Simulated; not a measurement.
# C₄H₉F: one molecule under many settings

How do the results and run time of C₄H₉F respond when the settings are drawn wide?

The runs use an electronic-structure code, Gaussian basis; the settings change from run to run.

## (1) The molecule

The structure was relaxed beforehand with PBE0-D4 in a triple-zeta def2 set.

SMILES `CCCCF`, 14 atoms, charge 0, spin multiplicity 1.

Atoms are counted from 1 here; the program's logs count them from 0.

Bond lengths: C1–C2 1.518 Å, C1–H6 1.094 Å, C1–H7 1.094 Å, C1–H8 1.092 Å, C2–C3 1.520 Å, C2–H9 1.094 Å, C2–H10 1.096 Å, C3–C4 1.506 Å, C3–H11 1.096 Å, C3–H12 1.097 Å, C4–F5 1.387 Å, C4–H13 1.096 Å, C4–H14 1.094 Å. Angles: C2–C1–H6 111.3°, C2–C1–H7 111.1°, C2–C1–H8 111.5°, H6–C1–H7 107.5°, H6–C1–H8 107.7°, H7–C1–H8 107.6°, C1–C2–C3 112.7°, C1–C2–H9 109.9°, C1–C2–H10 109.8°, C3–C2–H9 109.0°, C3–C2–H10 109.1°, H9–C2–H10 106.2°, C2–C3–C4 113.6°, C2–C3–H11 110.1°, C2–C3–H12 110.0°, C4–C3–H11 108.8°, C4–C3–H12 107.7°, H11–C3–H12 106.5° and more.

## (2) CCSD/aug-cc-pVDZ

File in.yaml:

```yaml
crystal:
  periodic: [false, false, false]
  atoms:
    - {symbol: C, position_ang: [-1.524739, 0.773681, 0.935533]}
    - {symbol: C, position_ang: [-0.575441, 0.455716, -0.206082]}
    - {symbol: C, position_ang: [0.536951, -0.495366, 0.204844]}
    - {symbol: C, position_ang: [1.504333, -0.808378, -0.906459]}
    - {symbol: F, position_ang: [2.168502, 0.341573, -1.308228]}
    - {symbol: H, position_ang: [-2.001959, -0.132771, 1.319149]}
    - {symbol: H, position_ang: [-0.994366, 1.243555, 1.768516]}
    - {symbol: H, position_ang: [-2.315907, 1.456897, 0.619280]}
    - {symbol: H, position_ang: [-0.130990, 1.379068, -0.588553]}
    - {symbol: H, position_ang: [-1.133703, 0.015393, -1.040621]}
    - {symbol: H, position_ang: [1.094916, -0.078020, 1.050649]}
    - {symbol: H, position_ang: [0.110034, -1.444505, 0.551849]}
    - {symbol: H, position_ang: [0.986067, -1.207736, -1.785219]}
    - {symbol: H, position_ang: [2.263301, -1.528305, -0.585856]}
basis:
  gaussian: {orbitals: aug-cc-pVDZ}
hamiltonian: {xc: {name: HF}}
correlation: {method: ccsd}
```

The run is started by

```bash
$ dft run in.yaml --threads 4 --pin off --events-out ev --progress --plain --max-ram 10444MiB
```

Log:

```text
Functional definition: HF
  name "HF"
  cite "Fock, Z. Phys. 61, 126 (1930) doi:10.1007/BF01340294"
  parent pbe
  exchange = exact_x
  correlation = 0
1916 factors; integrals over basis functions are off by at most 5.3e-4 eV
mean field evaluation 1: about -6966.7091 eV, gradient 4.0e1 eV
mean field evaluation 2: about -6966.7261 eV, gradient 4.0e1 eV
mean field evaluation 4: about -6970.9930 eV, gradient 4.0e0 eV
mean field evaluation 8: about -6971.0472 eV, gradient 2.4e-1 eV
mean field evaluation 16: about -6966.7074 eV, gradient 4.0e1 eV
mean field -6971.04744006 eV, -256.1812682765 hartree, gradient 2.7e-6 eV, S^2 0.000000; 0 other end points of the search recorded, 0 dependent functions left out
5 core orbitals not correlated: weight in the atoms' cores, before any rotation towards them, 1.000 or more for the frozen orbitals, at most 0.000 for the correlated occupied ones
reference -6971.04744006 eV, -256.1812682765 hartree; 16, 16 occupied and 175, 175 virtual orbitals, 1916 factors
second order -21.83558464 eV of doubles, -0.00000000 eV of singles
cycle   1  -22.77371796 eV  change   -9.4e-1 eV  update   9.9e-2
cycle   2  -23.31025853 eV  change   -5.4e-1 eV  update   2.8e-2
cycle   3  -23.43333950 eV  change   -1.2e-1 eV  update   1.3e-2
cycle   4  -23.43356027 eV  change   -2.2e-4 eV  update   2.6e-3
cycle   5  -23.43306662 eV  change    4.9e-4 eV  update   1.0e-3
cycle   6  -23.43338953 eV  change   -3.2e-4 eV  update   2.6e-4
cycle   7  -23.43341520 eV  change   -2.6e-5 eV  update   9.7e-5
cycle   8  -23.43339819 eV  change    1.7e-5 eV  update   2.9e-5
Total energy: -6994.48083825 eV, -257.0424297762 hartree
```

It took 31 s on 4 threads of Arm Neoverse V1, shared host; peak memory 3.1 GiB.

T1 0.010.

## (3) BLYP/STO-3G

Options: a point charge of 0.50 e beside it, the search for lower states set to off.

in.yaml, as its differences from that of step 2:

```diff
@@ -18,4 +18,5 @@
 basis:
-  gaussian: {orbitals: aug-cc-pVDZ}
-hamiltonian: {xc: {name: HF}}
-correlation: {method: ccsd}
+  gaussian: {orbitals: STO-3G, point_charges: [{charge: 0.50, position_ang: [4.832, 0.930, -0.964]}]}
+hamiltonian: {xc: {name: BLYP}}
+scf: {lower_state_search: off}
+output: {forces: true}
```

Same command.

Log:

```text
Functional definition: BLYP
  name "BLYP"
  cite "Becke, Phys. Rev. A 38, 3098 (1988) doi:10.1103/PhysRevA.38.3098"
  cite "Lee, Yang & Parr, Phys. Rev. B 37, 785 (1988) doi:10.1103/PhysRevB.37.785"
  parameter beta = 0.0042
  parameter a = 0.04918
  parameter b = 0.132
  parameter c = 0.2533
  parameter d = 0.349
  exchange = b88_x(beta = beta)
  correlation = lyp_c(a = a, b = b, c = c, d = d)
these checks for a lower state are left out or cut short: stability, starts, cluster_reference, orbital_swaps, neighbouring_geometries, increment
485 factors; integrals over basis functions are off by at most 3.8e-5 eV
mean field evaluation 1: about -6916.5089 eV, gradient 1.1e1 eV
mean field evaluation 2: about -6916.2846 eV, gradient 1.4e1 eV
mean field evaluation 4: about -6916.8264 eV, gradient 2.8e-1 eV
mean field evaluation 8: about -6916.6732 eV, gradient 2.0e-3 eV
mean field -6916.67321214 eV, -254.1830522567 hartree, gradient 5.0e-6 eV, S^2 0.000000; 0 other end points of the search recorded, 0 dependent functions left out
the calculation of the forces begins
reference -6916.67347360 eV, -254.1830618650 hartree; 21, 21 occupied and 13, 13 virtual orbitals, 485 factors
Total energy: -6916.67347360 eV, -254.1830618650 hartree
Atom 0 at    -1.524739     0.773681     0.935533 Å, force    -0.607070     0.199837     0.825697 eV/Å
Atom 1 at    -0.575441     0.455716    -0.206082 Å, force    -0.230809     0.366972    -0.977979 eV/Å
Atom 2 at     0.536951    -0.495366     0.204844 Å, force    -0.504111    -0.776673     1.721352 eV/Å
Atom 3 at     1.504333    -0.808378    -0.906459 Å, force     0.700551    -0.112405    -1.050835 eV/Å
Atom 4 at     2.168502     0.341573    -1.308228 Å, force     1.304128     2.120246    -0.691544 eV/Å
Atom 5 at    -2.001959    -0.132771     1.319149 Å, force    -0.244883    -0.504931     0.172523 eV/Å
Atom 6 at    -0.994366     1.243555     1.768516 Å, force     0.305161     0.264236     0.451340 eV/Å
Atom 7 at    -2.315907     1.456897     0.619280 Å, force    -0.444176     0.401280    -0.246228 eV/Å
Atom 8 at    -0.130990     1.379068    -0.588553 Å, force     0.303255     0.643211    -0.238180 eV/Å
Atom 9 at    -1.133703     0.015393    -1.040621 Å, force    -0.341551    -0.265443    -0.459096 eV/Å
Atom 10 at     1.094916    -0.078020     1.050649 Å, force     0.296269     0.270782     0.519297 eV/Å
Atom 11 at     0.110034    -1.444505     0.551849 Å, force    -0.315063    -0.484804     0.267627 eV/Å
Atom 12 at     0.986067    -1.207736    -1.785219 Å, force    -0.744070    -0.859502    -0.775328 eV/Å
Atom 13 at     2.263301    -1.528305    -0.585856 Å, force     0.607354    -1.257550     0.501898 eV/Å
Dipole moment:    -0.172547    -0.149663     0.088088 e Å
Checks for a lower state left out: stability, starts, cluster_reference, orbital_swaps, neighbouring_geometries, increment
```

It took 0.5 s on 4 threads of Arm Neoverse V1, shared host.

Largest force 2.583 eV/Å, dipole 1.18 D.

## (4) B97M-V/aug-cc-pVDZ

Options: atoms shaken by 0.08 Å.

File in.yaml:

```yaml
crystal:
  periodic: [false, false, false]
  atoms:
    - {symbol: C, position_ang: [-1.663921, 0.667974, 0.896644]}
    - {symbol: C, position_ang: [-0.515589, 0.248196, -0.222877]}
    - {symbol: C, position_ang: [0.451930, -0.679989, 0.129385]}
    - {symbol: C, position_ang: [1.450913, -0.775333, -0.949250]}
    - {symbol: F, position_ang: [2.183274, 0.393077, -1.352481]}
    - {symbol: H, position_ang: [-2.055458, -0.096870, 1.373820]}
    - {symbol: H, position_ang: [-0.956070, 1.254228, 1.696421]}
    - {symbol: H, position_ang: [-2.343490, 1.426340, 0.648889]}
    - {symbol: H, position_ang: [-0.084499, 1.416851, -0.639634]}
    - {symbol: H, position_ang: [-1.205499, -0.029833, -1.007515]}
    - {symbol: H, position_ang: [1.020880, -0.102161, 1.010758]}
    - {symbol: H, position_ang: [-0.054192, -1.484903, 0.475219]}
    - {symbol: H, position_ang: [0.969505, -1.292981, -1.879492]}
    - {symbol: H, position_ang: [2.320041, -1.419803, -0.509470]}
basis:
  gaussian: {orbitals: aug-cc-pVDZ}
hamiltonian: {xc: {name: B97M-V}}
output: {forces: true}
```

Launched as before.

Log:

```text
Functional definition: B97M-V
  name "B97M-V"
  cite "Mardirossian & Head-Gordon, J. Chem. Phys. 142, 074111 (2015) doi:10.1063/1.4907719"
  cite "Becke, J. Chem. Phys. 107, 8554 (1997) doi:10.1063/1.475007"
  cite "Vydrov & Van Voorhis, J. Chem. Phys. 133, 244103 (2010) doi:10.1063/1.3521275"
  # Of w^i u^j: cxij and so on, Table III.
  parameter cx00 = 1.000
  parameter cx01 = 1.308
  parameter cx02 = 1.901
  parameter cx10 = 0.416
  parameter cx11 = 3.070
  parameter css00 = 1.000
  parameter css02 = -1.855
  parameter css10 = -5.668
  parameter css32 = -20.497
  parameter css42 = -20.364
  parameter cos00 = 1.000
  parameter cos01 = 1.573
  parameter cos03 = -6.298
  parameter cos10 = 2.535
  parameter cos32 = -6.427
  parameter b = 6.0
  parameter c = 0.01
  gx(w, u) = cx00 + cx01*u + cx02*u^2 + (cx10 + cx11*u)*w
  gss(w, u) = css00 + css02*u^2 + css10*w + (css32*w^3 + css42*w^4)*u^2
  gos(w, u) = cos00 + cos01*u + cos03*u^3 + cos10*w + cos32*w^3*u^2
  exchange = spin_sum(e_x_unif_s*gx(b97_w, b97_u_x))
  correlation = spin_sum(e_c_pw_mod_same_spin*gss(b97_w, b97_u_same))
      + integral(e_c_pw_mod_opposite_spin*gos(b97_w_opposite, b97_u_opposite)) + vv10(b, c)
1704 factors; their error is unknown
mean field evaluation 1: about -6994.7789 eV, gradient 7.4e1 eV
mean field evaluation 2: about -6970.8246 eV, gradient 1.2e2 eV
mean field evaluation 4: about -7008.9413 eV, gradient 9.7e0 eV
mean field evaluation 8: about -7009.1310 eV, gradient 2.7e-1 eV
mean field evaluation 16: about -7009.0735 eV, gradient 4.7e-4 eV
mean field -7009.07345642 eV, -257.5786986026 hartree, gradient 6.0e-5 eV, S^2 0.000000; 0 other end points of the search recorded, 0 dependent functions left out
the calculation of the forces begins
reference -7009.07359730 eV, -257.5787037800 hartree; 21, 21 occupied and 175, 175 virtual orbitals, 1704 factors
Total energy: -7009.07359730 eV, -257.5787037800 hartree
Atom 0 at    -1.663921     0.667974     0.896644 Å, force     7.743430     4.107826    -0.396262 eV/Å
Atom 1 at    -0.515589     0.248196    -0.222877 Å, force    -5.952852     8.042410    -1.314286 eV/Å
Atom 2 at     0.451930    -0.679989     0.129385 Å, force     4.648547     4.669815     2.295385 eV/Å
Atom 3 at     1.450913    -0.775333    -0.949250 Å, force     2.869889    -3.641205    -1.178469 eV/Å
Atom 4 at     2.183274     0.393077    -1.352481 Å, force    -1.693784    -0.636038     0.623351 eV/Å
Atom 5 at    -2.055458    -0.096870     1.373820 Å, force    -2.190950    -4.117033     2.284856 eV/Å
Atom 6 at    -0.956070     1.254228     1.696421 Å, force    -1.773560    -1.409539    -1.257491 eV/Å
Atom 7 at    -2.343490     1.426340     0.648889 Å, force    -1.112603     0.803465    -1.096186 eV/Å
Atom 8 at    -0.084499     1.416851    -0.639634 Å, force    -0.944933    -3.611775     1.240129 eV/Å
Atom 9 at    -1.205499    -0.029833    -1.007515 Å, force     0.260527    -0.630843    -1.061121 eV/Å
Atom 10 at     1.020880    -0.102161     1.010758 Å, force    -0.913021    -1.788584    -1.111756 eV/Å
Atom 11 at    -0.054192    -1.484903     0.475219 Å, force    -0.633007    -3.538047     0.957156 eV/Å
Atom 12 at     0.969505    -1.292981    -1.879492 Å, force     1.138713     1.157198     1.265857 eV/Å
Atom 13 at     2.320041    -1.419803    -0.509470 Å, force    -1.446397     0.592352    -1.251163 eV/Å
Dipole moment:    -0.287858    -0.335340     0.142906 e Å
```

It took 12 s on 4 threads of Arm Neoverse V1, shared host.

Largest force 10.092 eV/Å, dipole 2.23 D.

## (5) PBEsol/def2-SVPD

Options: charge +1, multiplicity 2, restricted open-shell orbitals.

File in.yaml:

```yaml
crystal:
  periodic: [false, false, false]
  atoms:
    - {symbol: C, position_ang: [-1.524739, 0.773681, 0.935533]}
    - {symbol: C, position_ang: [-0.575441, 0.455716, -0.206082]}
    - {symbol: C, position_ang: [0.536951, -0.495366, 0.204844]}
    - {symbol: C, position_ang: [1.504333, -0.808378, -0.906459]}
    - {symbol: F, position_ang: [2.168502, 0.341573, -1.308228]}
    - {symbol: H, position_ang: [-2.001959, -0.132771, 1.319149]}
    - {symbol: H, position_ang: [-0.994366, 1.243555, 1.768516]}
    - {symbol: H, position_ang: [-2.315907, 1.456897, 0.619280]}
    - {symbol: H, position_ang: [-0.130990, 1.379068, -0.588553]}
    - {symbol: H, position_ang: [-1.133703, 0.015393, -1.040621]}
    - {symbol: H, position_ang: [1.094916, -0.078020, 1.050649]}
    - {symbol: H, position_ang: [0.110034, -1.444505, 0.551849]}
    - {symbol: H, position_ang: [0.986067, -1.207736, -1.785219]}
    - {symbol: H, position_ang: [2.263301, -1.528305, -0.585856]}
basis:
  gaussian: {orbitals: def2-SVPD}
total_charge: 1
magnetization: {spin_polarized: false, initial_magnetization: 1}
hamiltonian: {xc: {name: PBEsol}}
output: {forces: true}
```

The command is unchanged.

Log:

```text
Functional definition: PBEsol
  name "PBEsol"
  cite "Perdew et al., Phys. Rev. Lett. 100, 136406 (2008) doi:10.1103/PhysRevLett.100.136406"
  cite "Perdew, Burke & Ernzerhof, Phys. Rev. Lett. 77, 3865 (1996) doi:10.1103/PhysRevLett.77.3865"
  parent pbesol
  exchange = pbesol_x
  correlation = pbesol_c
1437 factors; their error is unknown
mean field evaluation 1: about -6943.0105 eV, gradient 8.3e1 eV
mean field evaluation 2: about -6900.8690 eV, gradient 1.4e2 eV
mean field evaluation 4: about -6957.7631 eV, gradient 3.6e1 eV
mean field evaluation 8: about -6960.0850 eV, gradient 1.3e1 eV
mean field evaluation 16: about -6960.9668 eV, gradient 3.6e0 eV
mean field evaluation 32: about -6960.9588 eV, gradient 3.3e-5 eV
mean field evaluation 64: about -6959.7574 eV, gradient 4.2e0 eV
mean field evaluation 96: about -6960.9269 eV, gradient 1.3e-1 eV
mean field evaluation 128: about -6932.3216 eV, gradient 4.8e1 eV
mean field -6960.95880000 eV, -255.8105175925 hartree, gradient 2.2e-6 eV, S^2 0.750000; 12 other end points of the search recorded, 0 dependent functions left out
the calculation of the forces begins
reference -6960.95884596 eV, -255.8105192815 hartree; 21, 20 occupied and 154, 155 virtual orbitals, 1437 factors
Total energy: -6960.95884596 eV, -255.8105192815 hartree
Atom 0 at    -1.524739     0.773681     0.935533 Å, force     2.264288    -0.059113    -0.805076 eV/Å
Atom 1 at    -0.575441     0.455716    -0.206082 Å, force    -2.519833    -0.277601     0.742638 eV/Å
Atom 2 at     0.536951    -0.495366     0.204844 Å, force     2.284781    -0.433933     0.502184 eV/Å
Atom 3 at     1.504333    -0.808378    -0.906459 Å, force    -1.525851     2.778343     0.037921 eV/Å
Atom 4 at     2.168502     0.341573    -1.308228 Å, force    -0.127084    -0.754197     0.226874 eV/Å
Atom 5 at    -2.001959    -0.132771     1.319149 Å, force    -0.931966    -0.608790     0.416570 eV/Å
Atom 6 at    -0.994366     1.243555     1.768516 Å, force     0.377095     0.011599     0.516741 eV/Å
Atom 7 at    -2.315907     1.456897     0.619280 Å, force    -1.043691     0.198032    -0.570381 eV/Å
Atom 8 at    -0.130990     1.379068    -0.588553 Å, force     1.060144     0.759252    -0.508552 eV/Å
Atom 9 at    -1.133703     0.015393    -1.040621 Å, force    -0.430761     0.083190    -0.569489 eV/Å
Atom 10 at     1.094916    -0.078020     1.050649 Å, force     0.217637     0.292865     0.413756 eV/Å
Atom 11 at     0.110034    -1.444505     0.551849 Å, force    -0.499227    -0.420729     0.152716 eV/Å
Atom 12 at     0.986067    -1.207736    -1.785219 Å, force     0.041257    -0.572303    -0.897188 eV/Å
Atom 13 at     2.263301    -1.528305    -0.585856 Å, force     0.833211    -0.996616     0.341285 eV/Å
Dipole moment:    -0.395038    -0.313400     0.216447 e Å
```

Wall time 24 s (4 threads of Arm Neoverse V1, shared host).

Largest force 3.170 eV/Å.

## (6) B2PLYP/cc-pVDZ

Options: unrestricted orbitals, atoms shaken by 0.08 Å, the search for lower states set to light.

File in.yaml:

```yaml
crystal:
  periodic: [false, false, false]
  atoms:
    - {symbol: C, position_ang: [-1.449304, 0.826918, 0.819860]}
    - {symbol: C, position_ang: [-0.493819, 0.362579, -0.124346]}
    - {symbol: C, position_ang: [0.525666, -0.385476, 0.222454]}
    - {symbol: C, position_ang: [1.434411, -0.718536, -0.954097]}
    - {symbol: F, position_ang: [2.161559, 0.302877, -1.297455]}
    - {symbol: H, position_ang: [-1.998987, -0.114318, 1.190365]}
    - {symbol: H, position_ang: [-0.994552, 1.248917, 1.604540]}
    - {symbol: H, position_ang: [-2.331861, 1.381260, 0.556905]}
    - {symbol: H, position_ang: [0.042060, 1.337011, -0.652139]}
    - {symbol: H, position_ang: [-1.257182, -0.111885, -1.065094]}
    - {symbol: H, position_ang: [1.047319, -0.080462, 1.116488]}
    - {symbol: H, position_ang: [0.067295, -1.455837, 0.528561]}
    - {symbol: H, position_ang: [0.942165, -1.201875, -1.773766]}
    - {symbol: H, position_ang: [2.318086, -1.374741, -0.660005]}
basis:
  gaussian: {orbitals: cc-pVDZ}
magnetization: {spin_polarized: true, initial_magnetization: 0}
hamiltonian: {xc: {name: B2PLYP}}
scf: {lower_state_search: light}
output: {forces: true}
```

Same command.

Log:

```text
Functional definition: B2PLYP
  name "B2PLYP"
  cite "Grimme, J. Chem. Phys. 124, 034108 (2006) doi:10.1063/1.2148954"
  cite "Becke, Phys. Rev. A 38, 3098 (1988) doi:10.1103/PhysRevA.38.3098"
  cite "Lee, Yang & Parr, Phys. Rev. B 37, 785 (1988) doi:10.1103/PhysRevB.37.785"
  parameter a = 0.53
  parameter c = 0.27
  exchange = (1 - a)*b88_x + a*exact_x
  correlation = (1 - c)*lyp_c + c*(mp2_os + mp2_ss)
1040 factors; integrals over basis functions are off by at most 1.0e-3 eV
mean field evaluation 1: about -6989.7842 eV, gradient 3.3e1 eV
mean field evaluation 2: about -6989.9210 eV, gradient 3.2e1 eV
mean field evaluation 4: about -6995.0555 eV, gradient 2.4e0 eV
mean field evaluation 8: about -6995.0889 eV, gradient 4.3e-2 eV
mean field evaluation 16: about -6995.0889 eV, gradient 9.9e-6 eV
mean field -6995.08890899 eV, -257.0647759639 hartree, gradient 3.0e-6 eV, S^2 0.000000; 0 other end points of the search recorded, 0 dependent functions left out
5 core orbitals not correlated: weight in the atoms' cores, before any rotation towards them, 1.000 or more for the frozen orbitals, at most 0.000 for the correlated occupied ones
reference -6995.08905155 eV, -257.0647812028 hartree; 16, 16 occupied and 94, 94 virtual orbitals, 1040 factors
second order -25.17469593 eV of doubles, -0.00000000 eV of singles
the calculation of the forces begins
Total energy: -7001.88621945 eV, -257.3145725159 hartree
Atom 0 at    -1.449304     0.826918     0.819860 Å, force    -4.302160    -3.326038     0.662952 eV/Å
Atom 1 at    -0.493819     0.362579    -0.124346 Å, force    -6.497583     7.330860    -9.286682 eV/Å
Atom 2 at     0.525666    -0.385476     0.222454 Å, force     4.650116    -9.507161     2.015204 eV/Å
Atom 3 at     1.434411    -0.718536    -0.954097 Å, force     1.873133    -3.514365     3.163284 eV/Å
Atom 4 at     2.161559     0.302877    -1.297455 Å, force     1.412365     4.697121    -2.102565 eV/Å
Atom 5 at    -1.998987    -0.114318     1.190365 Å, force     0.777669     0.782204     0.236045 eV/Å
Atom 6 at    -0.994552     1.248917     1.604540 Å, force     1.773609     2.038390     3.784673 eV/Å
Atom 7 at    -2.331861     1.381260     0.556905 Å, force    -0.098914     1.013204    -1.033130 eV/Å
Atom 8 at     0.042060     1.337011    -0.652139 Å, force    -1.495087    -1.680948     0.771657 eV/Å
Atom 9 at    -1.257182    -0.111885    -1.065094 Å, force     2.615951     0.982306     2.124146 eV/Å
Atom 10 at     1.047319    -0.080462     1.116488 Å, force     0.720316     0.501696     0.405030 eV/Å
Atom 11 at     0.067295    -1.455837     0.528561 Å, force     1.087174     1.577584    -0.209791 eV/Å
Atom 12 at     0.942165    -1.201875    -1.773766 Å, force    -0.880999    -0.092781    -0.893918 eV/Å
Atom 13 at     2.318086    -1.374741    -0.660005 Å, force    -1.635589    -0.802072     0.363095 eV/Å
Dipole moment:    -0.162549    -0.159559     0.127130 e Å
```

Wall time 8 s (4 threads of Arm Neoverse V1, shared host).

Largest force 13.498 eV/Å, dipole 1.25 D, ⟨S²⟩ 0.000.

## (7) SVWN5/aug-cc-pVDZ

Set apart from the defaults: relativity set to scalar, the search for lower states set to light.

File in.yaml:

```yaml
crystal:
  periodic: [false, false, false]
  atoms:
    - {symbol: C, position_ang: [-1.524739, 0.773681, 0.935533]}
    - {symbol: C, position_ang: [-0.575441, 0.455716, -0.206082]}
    - {symbol: C, position_ang: [0.536951, -0.495366, 0.204844]}
    - {symbol: C, position_ang: [1.504333, -0.808378, -0.906459]}
    - {symbol: F, position_ang: [2.168502, 0.341573, -1.308228]}
    - {symbol: H, position_ang: [-2.001959, -0.132771, 1.319149]}
    - {symbol: H, position_ang: [-0.994366, 1.243555, 1.768516]}
    - {symbol: H, position_ang: [-2.315907, 1.456897, 0.619280]}
    - {symbol: H, position_ang: [-0.130990, 1.379068, -0.588553]}
    - {symbol: H, position_ang: [-1.133703, 0.015393, -1.040621]}
    - {symbol: H, position_ang: [1.094916, -0.078020, 1.050649]}
    - {symbol: H, position_ang: [0.110034, -1.444505, 0.551849]}
    - {symbol: H, position_ang: [0.986067, -1.207736, -1.785219]}
    - {symbol: H, position_ang: [2.263301, -1.528305, -0.585856]}
basis:
  gaussian: {orbitals: aug-cc-pVDZ}
hamiltonian: {xc: {name: SVWN5}, pseudopotentials: {relativity: scalar}}
scf: {lower_state_search: light}
```

Launched as before.

Log:

```text
Functional definition: SVWN5
  name "SVWN5"
  cite "Dirac, Proc. Camb. Phil. Soc. 26, 376 (1930) doi:10.1017/S0305004100016108"
  cite "Slater, Phys. Rev. 81, 385 (1951) doi:10.1103/PhysRev.81.385"
  cite "Vosko, Wilk & Nusair, Can. J. Phys. 58, 1200 (1980) doi:10.1139/p80-159"
  exchange = slater_x
  correlation = vwn5_c
1704 factors; their error is unknown
mean field evaluation 1: about -6938.3545 eV, gradient 8.8e1 eV
mean field evaluation 2: about -6880.3554 eV, gradient 1.7e2 eV
mean field evaluation 4: about -6957.7134 eV, gradient 1.4e1 eV
mean field evaluation 8: about -6958.0989 eV, gradient 3.5e-1 eV
mean field evaluation 16: about -6958.0480 eV, gradient 4.8e-4 eV
mean field -6958.04796401 eV, -255.7035463431 hartree, gradient 5.3e-5 eV, S^2 0.000000; 0 other end points of the search recorded, 0 dependent functions left out
reference -6958.04805918 eV, -255.7035498406 hartree; 21, 21 occupied and 175, 175 virtual orbitals, 1704 factors
Total energy: -6958.04805918 eV, -255.7035498406 hartree
Relativity: scalar
```

Wall time 1.4 s (4 threads of Arm Neoverse V1, shared host).

[end of part 1 of 2]
